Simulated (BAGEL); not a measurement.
# C3H4O2 (2-oxetanone): B3LYP/def2-SVP (density fitting with cc-pvqz-jkfit)

What is the energy change on altering one bond length of C3H4O2 (2-oxetanone) at B3LYP/def2-SVP (density fitting with cc-pvqz-jkfit)? 

Program for the calculation: BAGEL 1.2.2.

**The experiment to reproduce.**

From NIST CCCBDB, for the gas: dipole moment 4.18 D.

How close the calculation comes is told below.

### Step 1. The system as given

C3H4O2: 9 atoms, total charge 0, spin state singlet. SMILES: `O=C1CCO1`. Geometry: relaxed at PBE0-D4/def2-TZVP.

Bond lengths: O1–C2 1.183 Å, C2–C3 1.518 Å, C3–C4 1.525 Å, C2–O5 1.364 Å, C4–O5 1.455 Å, C3–H6 1.089 Å, C3–H7 1.089 Å, C4–H8 1.090 Å, C4–H9 1.090 Å. Some angles: O1–C2–C3 138.0°, O1–C2–O5 127.8°, C3–C2–O5 94.2°, C2–C3–C4 83.5°, C3–C4–O5 90.4°, C2–O5–C4 91.9°, C2–C3–H6 114.0°, C2–C3–H7 113.9°, C4–C3–H6 116.7°, C4–C3–H7 116.7°.

### Step 2. A single-point energy at B3LYP/def2-SVP (density fitting with cc-pvqz-jkfit)

Contents of input.json:

```json
{ "bagel" : [

{
  "title" : "molecule",
  "basis" : "svp",
  "df_basis" : "cc-pvqz-jkfit",
  "angstrom" : true,
  "geometry" : [
    { "atom" : "O", "xyz" : [   -0.260390,    0.465310,   -2.282850 ] },
    { "atom" : "C", "xyz" : [   -0.252220,    0.226590,   -1.124240 ] },
    { "atom" : "C", "xyz" : [    0.770770,    0.020660,   -0.021540 ] },
    { "atom" : "C", "xyz" : [   -0.464540,   -0.184870,    0.848780 ] },
    { "atom" : "O", "xyz" : [   -1.325040,    0.034850,   -0.303280 ] },
    { "atom" : "H", "xyz" : [    1.413500,   -0.845800,   -0.170900 ] },
    { "atom" : "H", "xyz" : [    1.376610,    0.900810,    0.189430 ] },
    { "atom" : "H", "xyz" : [   -0.610920,   -1.186870,    1.251040 ] },
    { "atom" : "H", "xyz" : [   -0.647770,    0.569320,    1.613550 ] }
  ]
},
{
  "title" : "ks",
  "xc_func" : "b3lyp"
},
{
  "title" : "print",
  "file" : "orbitals.molden",
  "orbitals" : true
}

]}
```

Launch:

```bash
$ BAGEL_NUM_THREADS=1 BAGEL input.json > input.out
```

The program printed:

```text
* using 1 threads per process

  ===============================================================
  ===============================================================

  *** Geometry ***

  { "atom" : "O", "xyz" : [     -0.492066,      0.879308,     -4.313961 ] },
  { "atom" : "C", "xyz" : [     -0.476627,      0.428193,     -2.124506 ] },
  { "atom" : "C", "xyz" : [      1.456544,      0.039042,     -0.040705 ] },
  { "atom" : "C", "xyz" : [     -0.877853,     -0.349354,      1.603962 ] },
  { "atom" : "O", "xyz" : [     -2.503963,      0.065857,     -0.573116 ] },
  { "atom" : "H", "xyz" : [      2.671128,     -1.598330,     -0.322954 ] },
  { "atom" : "H", "xyz" : [      2.601416,      1.702284,      0.357971 ] },
  { "atom" : "H", "xyz" : [     -1.154471,     -2.242859,      2.364123 ] },
  { "atom" : "H", "xyz" : [     -1.224108,      1.075859,      3.049168 ] },

  Number of auxiliary basis functions:      734

  Since a DF basis is specified, we compute 2- and 3-index integrals:
    o Being stored without compression. Storage requirement is 0.048 GB

  Number of basis functions:       90
  Number of electrons      :       38

    * METHOD: MOLECULE                             1.00

  *** Kohn-Sham DFT ***

    * Removing 18331 points whose weight is below 1.00e-10
    * Grid points: 115823

  === Nuclear Repulsion ===
   172.6081966984

       - DIIS with orbital gradients will be used.

  === KS iteration (b3lyp / svp) ===
      0       -226.33046744          0.13465137           0.69
      1       -195.46084587          0.19342574           0.67
      2       -206.10238089          0.17433305           0.67
      3       -257.54899386          0.12635352           0.67
      4       -261.73503949          0.08914151           0.67
      5       -266.54211604          0.02658777           0.67
      6       -266.52876617          0.02774868           0.66
      7       -266.91268064          0.00895811           0.66
      8       -266.95215735          0.00250438           0.65
      9       -266.95375753          0.00162691           0.66
     10       -266.95513849          0.00014301           0.67
     11       -266.95514457          0.00009287           0.67
     12       -266.95514882          0.00001907           0.67
     13       -266.95514892          0.00001392           0.67
     14       -266.95514902          0.00000275           0.67
     15       -266.95514902          0.00000135           0.66
     16       -266.95514902          0.00000103           0.67
     17       -266.95514902          0.00000017           0.66
     18       -266.95514902          0.00000005           0.66
     19       -266.95514902          0.00000001           0.67
     20       -266.95514902          0.00000001           0.67
    * SCF iteration converged.

    * Permanent dipole moment:
           (   -0.715806,     0.271244,    -1.387848) a.u.

    * METHOD: KS                                  15.01

    * METHOD: PRINT                                0.03

  ===============================================================
```

It took 17 s on 1 thread of Arm Neoverse N1, shared host; peak memory 0.49 GiB.

### Step 3. The distorted shape

Contents of input.json:

```json
{ "bagel" : [

{
  "title" : "molecule",
  "basis" : "svp",
  "df_basis" : "cc-pvqz-jkfit",
  "angstrom" : true,
  "geometry" : [
    { "atom" : "O", "xyz" : [      -0.143285,       1.266916,      -2.604660 ] },
    { "atom" : "C", "xyz" : [      -0.135115,       1.028196,      -1.446050 ] },
    { "atom" : "C", "xyz" : [       0.887875,       0.822266,      -0.343350 ] },
    { "atom" : "C", "xyz" : [      -0.347435,       0.616736,       0.526970 ] },
    { "atom" : "O", "xyz" : [      -1.207935,       0.836456,      -0.625090 ] },
    { "atom" : "H", "xyz" : [       1.530605,      -0.044194,      -0.492710 ] },
    { "atom" : "H", "xyz" : [       1.493715,       1.702416,      -0.132380 ] },
    { "atom" : "H", "xyz" : [      -0.610920,      -1.186870,       1.251040 ] },
    { "atom" : "H", "xyz" : [      -0.530665,       1.370926,       1.291740 ] }
  ]
},

{ "title" : "ks", "xc_func" : "b3lyp" },

{ "title" : "print", "file" : "orbitals.molden", "orbitals" : true }

]}
```

Launch:

```bash
$ BAGEL_NUM_THREADS=1 BAGEL input.json > input.out
```

The program printed:

```text
* using 1 threads per process

  ===============================================================
  ===============================================================

  *** Geometry ***

  { "atom" : "O", "xyz" : [     -0.270769,      2.394124,     -4.922094 ] },
  { "atom" : "C", "xyz" : [     -0.255330,      1.943009,     -2.732638 ] },
  { "atom" : "C", "xyz" : [      1.677841,      1.553858,     -0.648837 ] },
  { "atom" : "C", "xyz" : [     -0.656557,      1.165462,      0.995829 ] },
  { "atom" : "O", "xyz" : [     -2.282666,      1.580673,     -1.181249 ] },
  { "atom" : "H", "xyz" : [      2.892424,     -0.083515,     -0.931087 ] },
  { "atom" : "H", "xyz" : [      2.822712,      3.217100,     -0.250162 ] },
  { "atom" : "H", "xyz" : [     -1.154471,     -2.242859,      2.364123 ] },
  { "atom" : "H", "xyz" : [     -1.002812,      2.590675,      2.441035 ] },

  Number of auxiliary basis functions:      734

  Since a DF basis is specified, we compute 2- and 3-index integrals:
    o Being stored without compression. Storage requirement is 0.048 GB

  Number of basis functions:       90
  Number of electrons      :       38

    * METHOD: MOLECULE                             1.03

  *** Kohn-Sham DFT ***

    * Removing 17469 points whose weight is below 1.00e-10
    * Grid points: 116685

  === Nuclear Repulsion ===
   169.8911638472

       - DIIS with orbital gradients will be used.

  === KS iteration (b3lyp / svp) ===
      0       -226.76380885          0.13358838           0.74
      1       -197.12744948          0.18705964           0.71
      2       -207.29556248          0.17244051           0.70
      3       -258.36918097          0.11807553           0.71
      4       -260.82031403          0.09624379           0.72
      5       -266.42914804          0.02600369           0.72
      6       -266.44850086          0.02646336           0.72
      7       -266.76721371          0.01067175           0.73
      8       -266.82922460          0.00268727           0.73
      9       -266.83015294          0.00237105           0.72
     10       -266.83401743          0.00065293           0.73
     11       -266.83418636          0.00030955           0.73
     12       -266.83422636          0.00014865           0.72
     13       -266.83423944          0.00002321           0.73
     14       -266.83423941          0.00002544           0.73
     15       -266.83423970          0.00000624           0.73
     16       -266.83423971          0.00000620           0.74
     17       -266.83423973          0.00000051           0.73
     18       -266.83423973          0.00000023           0.72
     19       -266.83423973          0.00000010           0.72
     20       -266.83423973          0.00000003           0.72
     21       -266.83423973          0.00000002           0.71
     22       -266.83423973          0.00000001           0.69
    * SCF iteration converged.

    * Permanent dipole moment:
           (   -0.800479,    -0.129042,    -1.054890) a.u.

    * METHOD: KS                                  17.61

    * METHOD: PRINT                                0.04

  ===============================================================
```

It took 19 s on 1 thread of Arm Neoverse N1, shared host; peak memory 0.49 GiB.

### Step 4. What came out

At B3LYP/def2-SVP (density fitting with cc-pvqz-jkfit):

```
                                                         quantity          value
                                        first shape: total energy  -266.95515 Eh
                                       first shape: dipole moment         4.03 D
                                         first shape: HOMO energy       -7.77 eV
                                         first shape: LUMO energy        0.12 eV
                                       first shape: HOMO–LUMO gap        7.89 eV
                                    distorted shape: total energy  -266.83424 Eh
                                   distorted shape: dipole moment         3.38 D
                                     distorted shape: HOMO energy       -7.81 eV
                                     distorted shape: LUMO energy       -2.42 eV
                                   distorted shape: HOMO–LUMO gap        5.39 eV
energy change with the C4–H8 bond stretched from 1.090 to 1.961 Å       3.290 eV
```

In words: With the C4–H8 bond stretched from 1.090 to 1.961 Å the energy rises by 3.29 eV (76 kcal/mol). The first shape isn't relaxed at this level, so the change isn't measured from a minimum. A restricted reference can't describe the breaking bond well at this length. Experiment gives 4.18 D for the dipole moment (NIST CCCBDB), so the computed value is 0.15 D (4 %) too low.
